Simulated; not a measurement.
# AlNH3 (quartet): PBE0, B3LYP, wB97M-V over a scan of the distance Al1–H4 along a hydrogen transfer, cc-pVDZ, part 2 of 3

Gaussian basis; cc-pVDZ, all electrons in the functionals. The steps go on from the part before.

## 10. PBE0, 2.351 Å

Input file in.yaml:

```yaml
crystal:
  periodic: [false, false, false]
  atoms:
    - {symbol: Al, position_ang: [-1.096698, 0.000000, 0.000000]}
    - {symbol: H, position_ang: [-1.889622, 1.373384, 0.000000]}
    - {symbol: H, position_ang: [-1.889622, -1.373384, 0.000000]}
    - {symbol: H, position_ang: [1.254302, 0.000000, 0.000000]}
    - {symbol: N, position_ang: [2.294302, 0.000000, 0.000000]}
basis:
  gaussian: {orbitals: cc-pVDZ}
magnetization: {spin_polarized: true, initial_magnetization: 3}
hamiltonian: {xc: {name: PBE0}}
output: {forces: true, orbitals: {seedname: orbitals}}
```

On the command line:

```
$ dft run in.yaml --threads 1 --pin off --events-out ev --progress --plain --max-ram 2393MiB
```

The log of the run:

```text
Functional definition: PBE0
  name "PBE0"
  cite "Adamo & Barone, J. Chem. Phys. 110, 6158 (1999) doi:10.1063/1.478522"
  cite "Perdew, Burke & Ernzerhof, Phys. Rev. Lett. 77, 3865 (1996) doi:10.1103/PhysRevLett.77.3865"
  parent pbe
  parameter a = 0.25
  parameter kappa = 0.804
  parameter beta = 0.06672455060314922
  exchange = (1 - a)*pbe_x(kappa = kappa, mu = beta*pi^2/3) + a*exact_x
  correlation = pbe_c(beta = beta)
446 factors; integrals over basis functions are off by at most 1.7e-3 eV
mean field evaluation 1: about -8124.2877 eV, gradient 1.2e1 eV
mean field evaluation 2: about -8124.7077 eV, gradient 9.1e0 eV
mean field evaluation 4: about -8125.1598 eV, gradient 2.4e-1 eV
mean field evaluation 8: about -8125.2134 eV, gradient 2.0e-2 eV
mean field evaluation 16: about -8125.2134 eV, gradient 3.5e-5 eV
mean field -8125.21337057 eV, -298.5960839011 hartree, gradient 3.5e-5 eV, S^2 3.757498; 0 other end points of the search recorded, 0 dependent functions left out
the calculation of the forces begins
reference -8125.21339974 eV, -298.5960849732 hartree; 13, 10 occupied and 34, 37 virtual orbitals, 446 factors
Total energy: -8125.21339974 eV, -298.5960849732 hartree
Atom 0 at    -1.096698     0.000000     0.000000 Å, force     0.012404    -0.000000    -0.000000 eV/Å
Atom 1 at    -1.889622     1.373384     0.000000 Å, force    -0.163335     0.258222     0.000000 eV/Å
Atom 2 at    -1.889622    -1.373384     0.000000 Å, force    -0.163335    -0.258222     0.000000 eV/Å
Atom 3 at     1.254302     0.000000     0.000000 Å, force    -1.022933    -0.000000    -0.000000 eV/Å
Atom 4 at     2.294302     0.000000     0.000000 Å, force     1.337200    -0.000000     0.000000 eV/Å
Dipole moment:    -0.257834     0.000000     0.000000 e Å
```

Run time: 1.4 s. Hardware: 1 thread of Arm Neoverse V2, shared host.

From the report: ⟨S²⟩ of the determinant 3.757 (pure quartet: 3.75).

From 1.586 Å: -0.128 eV.

## 11. B3LYP, 1.475 Å

Input file in.yaml:

```yaml
crystal:
  periodic: [false, false, false]
  atoms:
    - {symbol: Al, position_ang: [-1.076637, 0.000000, 0.000000]}
    - {symbol: H, position_ang: [-1.869560, 1.373384, 0.000000]}
    - {symbol: H, position_ang: [-1.869560, -1.373384, 0.000000]}
    - {symbol: H, position_ang: [0.398363, 0.000000, 0.000000]}
    - {symbol: N, position_ang: [2.314363, 0.000000, 0.000000]}
basis:
  gaussian: {orbitals: cc-pVDZ}
magnetization: {spin_polarized: true, initial_magnetization: 3}
hamiltonian: {xc: {name: B3LYP}}
```

Launched as before.

The log of the run, cut to the lines that bear on the results:

```text
Functional definition: B3LYP
  name "B3LYP"
  cite "Stephens, Devlin, Chabalowski & Frisch, J. Phys. Chem. 98, 11623 (1994) doi:10.1021/j100096a001"
  cite "Becke, Phys. Rev. A 38, 3098 (1988) doi:10.1103/PhysRevA.38.3098"
  cite "Lee, Yang & Parr, Phys. Rev. B 37, 785 (1988) doi:10.1103/PhysRevB.37.785"
  cite "Vosko, Wilk & Nusair, Can. J. Phys. 58, 1200 (1980) doi:10.1139/p80-159"
[...]
444 factors; integrals over basis functions are off by at most 1.6e-3 eV
[...]
mean field -8130.68466305 eV, -298.7971501911 hartree, gradient 3.1e-5 eV, S^2 3.753295; 0 other end points of the search recorded, 0 dependent functions left out
reference -8130.68489126 eV, -298.7971585778 hartree; 13, 10 occupied and 34, 37 virtual orbitals, 444 factors
Total energy: -8130.68489126 eV, -298.7971585778 hartree
```

It took 1.2 s on 1 thread of Arm Neoverse V2, shared host.

From the report: ⟨S²⟩ of the determinant 3.753 (pure quartet: 3.75).

## 12. B3LYP, 1.586 Å

Input file in.yaml:

```yaml
crystal:
  periodic: [false, false, false]
  atoms:
    - {symbol: Al, position_ang: [-1.079175, 0.000000, 0.000000]}
    - {symbol: H, position_ang: [-1.872099, 1.373384, 0.000000]}
    - {symbol: H, position_ang: [-1.872099, -1.373384, 0.000000]}
    - {symbol: H, position_ang: [0.506672, 0.000000, 0.000000]}
    - {symbol: N, position_ang: [2.311825, 0.000000, 0.000000]}
basis:
  gaussian: {orbitals: cc-pVDZ}
magnetization: {spin_polarized: true, initial_magnetization: 3}
hamiltonian: {xc: {name: B3LYP}}
```

Launched as before.

The log of the run, cut to the lines that bear on the results:

```text
Functional definition: B3LYP
  name "B3LYP"
  cite "Stephens, Devlin, Chabalowski & Frisch, J. Phys. Chem. 98, 11623 (1994) doi:10.1021/j100096a001"
  cite "Becke, Phys. Rev. A 38, 3098 (1988) doi:10.1103/PhysRevA.38.3098"
  cite "Lee, Yang & Parr, Phys. Rev. B 37, 785 (1988) doi:10.1103/PhysRevB.37.785"
  cite "Vosko, Wilk & Nusair, Can. J. Phys. 58, 1200 (1980) doi:10.1139/p80-159"
[...]
444 factors; integrals over basis functions are off by at most 1.9e-3 eV
[...]
mean field -8130.76097568 eV, -298.7999546285 hartree, gradient 6.5e-5 eV, S^2 3.754387; 0 other end points of the search recorded, 0 dependent functions left out
reference -8130.76120375 eV, -298.7999630100 hartree; 13, 10 occupied and 34, 37 virtual orbitals, 444 factors
Total energy: -8130.76120375 eV, -298.7999630100 hartree
```

Wall time 1.1 s (1 thread of Arm Neoverse V2, shared host).

From the report: ⟨S²⟩ of the determinant 3.754 (pure quartet: 3.75).

## 13. B3LYP, 1.695 Å

Input file in.yaml:

```yaml
crystal:
  periodic: [false, false, false]
  atoms:
    - {symbol: Al, position_ang: [-1.081675, 0.000000, 0.000000]}
    - {symbol: H, position_ang: [-1.874599, 1.373384, 0.000000]}
    - {symbol: H, position_ang: [-1.874599, -1.373384, 0.000000]}
    - {symbol: H, position_ang: [0.613325, 0.000000, 0.000000]}
    - {symbol: N, position_ang: [2.309325, 0.000000, 0.000000]}
basis:
  gaussian: {orbitals: cc-pVDZ}
magnetization: {spin_polarized: true, initial_magnetization: 3}
hamiltonian: {xc: {name: B3LYP}}
```

Launched as before.

The log of the run, cut to the lines that bear on the results:

```text
Functional definition: B3LYP
  name "B3LYP"
  cite "Stephens, Devlin, Chabalowski & Frisch, J. Phys. Chem. 98, 11623 (1994) doi:10.1021/j100096a001"
  cite "Becke, Phys. Rev. A 38, 3098 (1988) doi:10.1103/PhysRevA.38.3098"
  cite "Lee, Yang & Parr, Phys. Rev. B 37, 785 (1988) doi:10.1103/PhysRevB.37.785"
  cite "Vosko, Wilk & Nusair, Can. J. Phys. 58, 1200 (1980) doi:10.1139/p80-159"
[...]
446 factors; integrals over basis functions are off by at most 2.2e-3 eV
[...]
mean field -8130.69877275 eV, -298.7976687131 hartree, gradient 1.0e-5 eV, S^2 3.756654; 0 other end points of the search recorded, 0 dependent functions left out
reference -8130.69899990 eV, -298.7976770607 hartree; 13, 10 occupied and 34, 37 virtual orbitals, 446 factors
Total energy: -8130.69899990 eV, -298.7976770607 hartree
```

Run time: 1.1 s. Hardware: 1 thread of Arm Neoverse V2, shared host.

From the report: ⟨S²⟩ of the determinant 3.757 (pure quartet: 3.75).

From 1.586 Å: +0.062 eV.

## 14. B3LYP, 1.804 Å

Input file in.yaml:

```yaml
crystal:
  periodic: [false, false, false]
  atoms:
    - {symbol: Al, position_ang: [-1.084171, 0.000000, 0.000000]}
    - {symbol: H, position_ang: [-1.877095, 1.373384, 0.000000]}
    - {symbol: H, position_ang: [-1.877095, -1.373384, 0.000000]}
    - {symbol: H, position_ang: [0.719829, 0.000000, 0.000000]}
    - {symbol: N, position_ang: [2.306829, 0.000000, 0.000000]}
basis:
  gaussian: {orbitals: cc-pVDZ}
magnetization: {spin_polarized: true, initial_magnetization: 3}
hamiltonian: {xc: {name: B3LYP}}
```

The command is unchanged.

The log of the run, cut to the lines that bear on the results:

```text
Functional definition: B3LYP
  name "B3LYP"
  cite "Stephens, Devlin, Chabalowski & Frisch, J. Phys. Chem. 98, 11623 (1994) doi:10.1021/j100096a001"
  cite "Becke, Phys. Rev. A 38, 3098 (1988) doi:10.1103/PhysRevA.38.3098"
  cite "Lee, Yang & Parr, Phys. Rev. B 37, 785 (1988) doi:10.1103/PhysRevB.37.785"
  cite "Vosko, Wilk & Nusair, Can. J. Phys. 58, 1200 (1980) doi:10.1139/p80-159"
[...]
448 factors; integrals over basis functions are off by at most 2.0e-3 eV
[...]
mean field -8130.58490838 eV, -298.7934842746 hartree, gradient 1.8e-5 eV, S^2 3.760637; 0 other end points of the search recorded, 0 dependent functions left out
reference -8130.58513398 eV, -298.7934925652 hartree; 13, 10 occupied and 34, 37 virtual orbitals, 448 factors
Total energy: -8130.58513398 eV, -298.7934925652 hartree
```

It took 1.1 s on 1 thread of Arm Neoverse V2, shared host.

From the report: ⟨S²⟩ of the determinant 3.761 (pure quartet: 3.75).

From 1.586 Å: +0.176 eV.

## 15. B3LYP, 1.914 Å

Input file in.yaml:

```yaml
crystal:
  periodic: [false, false, false]
  atoms:
    - {symbol: Al, position_ang: [-1.086690, 0.000000, 0.000000]}
    - {symbol: H, position_ang: [-1.879614, 1.373384, 0.000000]}
    - {symbol: H, position_ang: [-1.879614, -1.373384, 0.000000]}
    - {symbol: H, position_ang: [0.827310, 0.000000, 0.000000]}
    - {symbol: N, position_ang: [2.304310, 0.000000, 0.000000]}
basis:
  gaussian: {orbitals: cc-pVDZ}
magnetization: {spin_polarized: true, initial_magnetization: 3}
hamiltonian: {xc: {name: B3LYP}}
```

Launched as before.

The log of the run, cut to the lines that bear on the results:

```text
Functional definition: B3LYP
  name "B3LYP"
  cite "Stephens, Devlin, Chabalowski & Frisch, J. Phys. Chem. 98, 11623 (1994) doi:10.1021/j100096a001"
  cite "Becke, Phys. Rev. A 38, 3098 (1988) doi:10.1103/PhysRevA.38.3098"
  cite "Lee, Yang & Parr, Phys. Rev. B 37, 785 (1988) doi:10.1103/PhysRevB.37.785"
  cite "Vosko, Wilk & Nusair, Can. J. Phys. 58, 1200 (1980) doi:10.1139/p80-159"
[...]
448 factors; integrals over basis functions are off by at most 1.5e-3 eV
[...]
mean field -8130.49945052 eV, -298.7903437560 hartree, gradient 8.3e-5 eV, S^2 3.765203; 0 other end points of the search recorded, 0 dependent functions left out
reference -8130.49967463 eV, -298.7903519921 hartree; 13, 10 occupied and 34, 37 virtual orbitals, 448 factors
Total energy: -8130.49967463 eV, -298.7903519921 hartree
```

It took 1.1 s on 1 thread of Arm Neoverse V2, shared host.

From the report: ⟨S²⟩ of the determinant 3.765 (pure quartet: 3.75).

From 1.586 Å: +0.262 eV.

## 16. B3LYP, 2.023 Å

Input file in.yaml:

```yaml
crystal:
  periodic: [false, false, false]
  atoms:
    - {symbol: Al, position_ang: [-1.089187, 0.000000, 0.000000]}
    - {symbol: H, position_ang: [-1.882110, 1.373384, 0.000000]}
    - {symbol: H, position_ang: [-1.882110, -1.373384, 0.000000]}
    - {symbol: H, position_ang: [0.933813, 0.000000, 0.000000]}
    - {symbol: N, position_ang: [2.301813, 0.000000, 0.000000]}
basis:
  gaussian: {orbitals: cc-pVDZ}
magnetization: {spin_polarized: true, initial_magnetization: 3}
hamiltonian: {xc: {name: B3LYP}}
```

Launched as before.

The log of the run, cut to the lines that bear on the results:

```text
Functional definition: B3LYP
  name "B3LYP"
  cite "Stephens, Devlin, Chabalowski & Frisch, J. Phys. Chem. 98, 11623 (1994) doi:10.1021/j100096a001"
  cite "Becke, Phys. Rev. A 38, 3098 (1988) doi:10.1103/PhysRevA.38.3098"
  cite "Lee, Yang & Parr, Phys. Rev. B 37, 785 (1988) doi:10.1103/PhysRevB.37.785"
  cite "Vosko, Wilk & Nusair, Can. J. Phys. 58, 1200 (1980) doi:10.1139/p80-159"
[...]
448 factors; integrals over basis functions are off by at most 1.0e-3 eV
[...]
mean field -8130.51023578 eV, -298.7907401072 hartree, gradient 1.9e-5 eV, S^2 3.766450; 0 other end points of the search recorded, 0 dependent functions left out
reference -8130.51045919 eV, -298.7907483174 hartree; 13, 10 occupied and 34, 37 virtual orbitals, 448 factors
Total energy: -8130.51045919 eV, -298.7907483174 hartree
```

Wall time 1.2 s (1 thread of Arm Neoverse V2, shared host).

From the report: ⟨S²⟩ of the determinant 3.766 (pure quartet: 3.75).

From 1.586 Å: +0.251 eV.

## 17. B3LYP, 2.132 Å

Input file in.yaml:

```yaml
crystal:
  periodic: [false, false, false]
  atoms:
    - {symbol: Al, position_ang: [-1.091683, 0.000000, 0.000000]}
    - {symbol: H, position_ang: [-1.884607, 1.373384, 0.000000]}
    - {symbol: H, position_ang: [-1.884607, -1.373384, 0.000000]}
    - {symbol: H, position_ang: [1.040317, 0.000000, 0.000000]}
    - {symbol: N, position_ang: [2.299317, 0.000000, 0.000000]}
basis:
  gaussian: {orbitals: cc-pVDZ}
magnetization: {spin_polarized: true, initial_magnetization: 3}
hamiltonian: {xc: {name: B3LYP}}
```

Same command.

The log of the run, cut to the lines that bear on the results:

```text
Functional definition: B3LYP
  name "B3LYP"
  cite "Stephens, Devlin, Chabalowski & Frisch, J. Phys. Chem. 98, 11623 (1994) doi:10.1021/j100096a001"
  cite "Becke, Phys. Rev. A 38, 3098 (1988) doi:10.1103/PhysRevA.38.3098"
  cite "Lee, Yang & Parr, Phys. Rev. B 37, 785 (1988) doi:10.1103/PhysRevB.37.785"
  cite "Vosko, Wilk & Nusair, Can. J. Phys. 58, 1200 (1980) doi:10.1139/p80-159"
[...]
446 factors; integrals over basis functions are off by at most 1.4e-3 eV
[...]
mean field -8130.62931576 eV, -298.7951162156 hartree, gradient 9.6e-6 eV, S^2 3.763266; 0 other end points of the search recorded, 0 dependent functions left out
reference -8130.62953919 eV, -298.7951244266 hartree; 13, 10 occupied and 34, 37 virtual orbitals, 446 factors
Total energy: -8130.62953919 eV, -298.7951244266 hartree
```

It took 1.1 s on 1 thread of Arm Neoverse V2, shared host.

From the report: ⟨S²⟩ of the determinant 3.763 (pure quartet: 3.75).

From 1.586 Å: +0.132 eV.

## 18. B3LYP, 2.242 Å

Input file in.yaml:

```yaml
crystal:
  periodic: [false, false, false]
  atoms:
    - {symbol: Al, position_ang: [-1.094202, 0.000000, 0.000000]}
    - {symbol: H, position_ang: [-1.887126, 1.373384, 0.000000]}
    - {symbol: H, position_ang: [-1.887126, -1.373384, 0.000000]}
    - {symbol: H, position_ang: [1.147798, 0.000000, 0.000000]}
    - {symbol: N, position_ang: [2.296798, 0.000000, 0.000000]}
basis:
  gaussian: {orbitals: cc-pVDZ}
magnetization: {spin_polarized: true, initial_magnetization: 3}
hamiltonian: {xc: {name: B3LYP}}
```

Same command.

The log of the run, cut to the lines that bear on the results:

```text
Functional definition: B3LYP
  name "B3LYP"
  cite "Stephens, Devlin, Chabalowski & Frisch, J. Phys. Chem. 98, 11623 (1994) doi:10.1021/j100096a001"
  cite "Becke, Phys. Rev. A 38, 3098 (1988) doi:10.1103/PhysRevA.38.3098"
  cite "Lee, Yang & Parr, Phys. Rev. B 37, 785 (1988) doi:10.1103/PhysRevB.37.785"
  cite "Vosko, Wilk & Nusair, Can. J. Phys. 58, 1200 (1980) doi:10.1139/p80-159"
[...]
448 factors; integrals over basis functions are off by at most 1.0e-3 eV
[...]
mean field -8130.78518534 eV, -298.8008443169 hartree, gradient 5.8e-5 eV, S^2 3.759341; 0 other end points of the search recorded, 0 dependent functions left out
reference -8130.78540905 eV, -298.8008525385 hartree; 13, 10 occupied and 34, 37 virtual orbitals, 448 factors
Total energy: -8130.78540905 eV, -298.8008525385 hartree
```

Run time: 1.2 s. Hardware: 1 thread of Arm Neoverse V2, shared host.

From the report: ⟨S²⟩ of the determinant 3.759 (pure quartet: 3.75).

From 1.586 Å: -0.024 eV.

## 19. B3LYP, 2.351 Å

Input file in.yaml:

```yaml
crystal:
  periodic: [false, false, false]
  atoms:
    - {symbol: Al, position_ang: [-1.096698, 0.000000, 0.000000]}
    - {symbol: H, position_ang: [-1.889622, 1.373384, 0.000000]}
    - {symbol: H, position_ang: [-1.889622, -1.373384, 0.000000]}
    - {symbol: H, position_ang: [1.254302, 0.000000, 0.000000]}
    - {symbol: N, position_ang: [2.294302, 0.000000, 0.000000]}
basis:
  gaussian: {orbitals: cc-pVDZ}
magnetization: {spin_polarized: true, initial_magnetization: 3}
hamiltonian: {xc: {name: B3LYP}}
```

Launched as before.

The log of the run, cut to the lines that bear on the results:

```text
Functional definition: B3LYP
  name "B3LYP"
  cite "Stephens, Devlin, Chabalowski & Frisch, J. Phys. Chem. 98, 11623 (1994) doi:10.1021/j100096a001"
  cite "Becke, Phys. Rev. A 38, 3098 (1988) doi:10.1103/PhysRevA.38.3098"
  cite "Lee, Yang & Parr, Phys. Rev. B 37, 785 (1988) doi:10.1103/PhysRevB.37.785"
  cite "Vosko, Wilk & Nusair, Can. J. Phys. 58, 1200 (1980) doi:10.1139/p80-159"
[...]
446 factors; integrals over basis functions are off by at most 1.7e-3 eV
[...]
mean field -8130.80861138 eV, -298.8017052081 hartree, gradient 3.5e-5 eV, S^2 3.756989; 0 other end points of the search recorded, 0 dependent functions left out
reference -8130.80883546 eV, -298.8017134429 hartree; 13, 10 occupied and 34, 37 virtual orbitals, 446 factors
Total energy: -8130.80883546 eV, -298.8017134429 hartree
```

It took 1.2 s on 1 thread of Arm Neoverse V2, shared host.

From the report: ⟨S²⟩ of the determinant 3.757 (pure quartet: 3.75).

From 1.586 Å: -0.048 eV.

## 20. wB97M-V, 1.475 Å

Input file in.yaml:

```yaml
crystal:
  periodic: [false, false, false]
  atoms:
    - {symbol: Al, position_ang: [-1.076637, 0.000000, 0.000000]}
    - {symbol: H, position_ang: [-1.869560, 1.373384, 0.000000]}
    - {symbol: H, position_ang: [-1.869560, -1.373384, 0.000000]}
    - {symbol: H, position_ang: [0.398363, 0.000000, 0.000000]}
    - {symbol: N, position_ang: [2.314363, 0.000000, 0.000000]}
basis:
  gaussian: {orbitals: cc-pVDZ}
magnetization: {spin_polarized: true, initial_magnetization: 3}
hamiltonian: {xc: {name: wB97M-V}}
output: {orbitals: {seedname: orbitals}}
```

Launched as before.

The log of the run, cut to the lines that bear on the results:

```text
Functional definition: wB97M-V
  name "wB97M-V"
  cite "Mardirossian & Head-Gordon, J. Chem. Phys. 144, 214110 (2016) doi:10.1063/1.4952647"
  cite "Becke, J. Chem. Phys. 107, 8554 (1997) doi:10.1063/1.475007"
  cite "Vydrov & Van Voorhis, J. Chem. Phys. 133, 244103 (2010) doi:10.1063/1.3521275"
  # Of w^i u^j: cxij and so on, Table III.
[...]
  gx(w, u) = 1 - cx + cx01*u + cx10*w
[...]
444 factors; integrals over basis functions are off by at most 1.6e-3 eV
156 factors; integrals over basis functions are off by at most 1.6e-5 eV
[...]
mean field -8128.70224592 eV, -298.7242977053 hartree, gradient 7.5e-6 eV, S^2 3.752903; 0 other end points of the search recorded, 0 dependent functions left out
reference -8128.70229042 eV, -298.7242993406 hartree; 13, 10 occupied and 34, 37 virtual orbitals, 444 factors
Total energy: -8128.70229042 eV, -298.7242993406 hartree
```

It took 5 s on 1 thread of Arm Neoverse V2, shared host.

From the report: ⟨S²⟩ of the determinant 3.753 (pure quartet: 3.75).

## 21. wB97M-V, 1.586 Å

Input file in.yaml:

```yaml
crystal:
  periodic: [false, false, false]
  atoms:
    - {symbol: Al, position_ang: [-1.079175, 0.000000, 0.000000]}
    - {symbol: H, position_ang: [-1.872099, 1.373384, 0.000000]}
    - {symbol: H, position_ang: [-1.872099, -1.373384, 0.000000]}
    - {symbol: H, position_ang: [0.506672, 0.000000, 0.000000]}
    - {symbol: N, position_ang: [2.311825, 0.000000, 0.000000]}
basis:
  gaussian: {orbitals: cc-pVDZ}
magnetization: {spin_polarized: true, initial_magnetization: 3}
hamiltonian: {xc: {name: wB97M-V}}
output: {forces: true, orbitals: {seedname: orbitals}}
```

Same command.

The log of the run:

```text
Functional definition: wB97M-V
  name "wB97M-V"
  cite "Mardirossian & Head-Gordon, J. Chem. Phys. 144, 214110 (2016) doi:10.1063/1.4952647"
  cite "Becke, J. Chem. Phys. 107, 8554 (1997) doi:10.1063/1.475007"
  cite "Vydrov & Van Voorhis, J. Chem. Phys. 133, 244103 (2010) doi:10.1063/1.3521275"
  # Of w^i u^j: cxij and so on, Table III.
  parameter omega = 0.3/bohr
  parameter cx = 0.15
  parameter cx01 = 1.007
  parameter cx10 = 0.259
  parameter css00 = 0.443
  parameter css04 = -1.437
  parameter css10 = -4.535
  parameter css20 = -3.390
  parameter css43 = 4.278
  parameter cos00 = 1.000
  parameter cos10 = 1.358
  parameter cos20 = 2.924
  parameter cos21 = -8.812
  parameter cos60 = -1.390
  parameter cos61 = 9.142
  parameter b = 6.0
  parameter c = 0.01
  gx(w, u) = 1 - cx + cx01*u + cx10*w
  gss(w, u) = css00 + css04*u^4 + css10*w + css20*w^2 + css43*w^4*u^3
  gos(w, u) = cos00 + cos10*w + (cos20 + cos21*u)*w^2 + (cos60 + cos61*u)*w^6
  exchange = spin_sum(e_x_unif_sr(omega)*gx(b97_w, b97_u_x)) + cx*exact_x_sr(omega) + exact_x_lr(omega)
  correlation = spin_sum(e_c_pw_mod_same_spin*gss(b97_w, b97_u_same))
      + integral(e_c_pw_mod_opposite_spin*gos(b97_w_opposite, b97_u_opposite)) + vv10(b, c)
444 factors; integrals over basis functions are off by at most 1.9e-3 eV
156 factors; integrals over basis functions are off by at most 1.6e-5 eV
mean field evaluation 1: about -8128.1225 eV, gradient 7.2e0 eV
mean field evaluation 2: about -8128.6281 eV, gradient 2.8e0 eV
mean field evaluation 4: about -8128.7189 eV, gradient 2.9e-1 eV
mean field evaluation 8: about -8128.7449 eV, gradient 2.6e-2 eV
mean field evaluation 16: about -8128.7449 eV, gradient 2.1e-5 eV
mean field -8128.74494887 eV, -298.7258670097 hartree, gradient 2.1e-5 eV, S^2 3.753926; 0 other end points of the search recorded, 0 dependent functions left out
the calculation of the forces begins
reference -8128.74499341 eV, -298.7258686467 hartree; 13, 10 occupied and 34, 37 virtual orbitals, 444 factors
Total energy: -8128.74499341 eV, -298.7258686467 hartree
Atom 0 at    -1.079175     0.000000     0.000000 Å, force    -0.326263    -0.000000    -0.000000 eV/Å
Atom 1 at    -1.872099     1.373384     0.000000 Å, force    -0.010711     0.007766     0.000000 eV/Å
Atom 2 at    -1.872099    -1.373384     0.000000 Å, force    -0.010711    -0.007766    -0.000000 eV/Å
Atom 3 at     0.506672     0.000000     0.000000 Å, force    -0.431315    -0.000000     0.000000 eV/Å
Atom 4 at     2.311825     0.000000     0.000000 Å, force     0.779000     0.000000    -0.000000 eV/Å
Dipole moment:    -0.045867    -0.000000     0.000000 e Å
```

Wall time 5.5 s (1 thread of Arm Neoverse V2, shared host).

From the report: ⟨S²⟩ of the determinant 3.754 (pure quartet: 3.75).

[end of part 2 of 3]
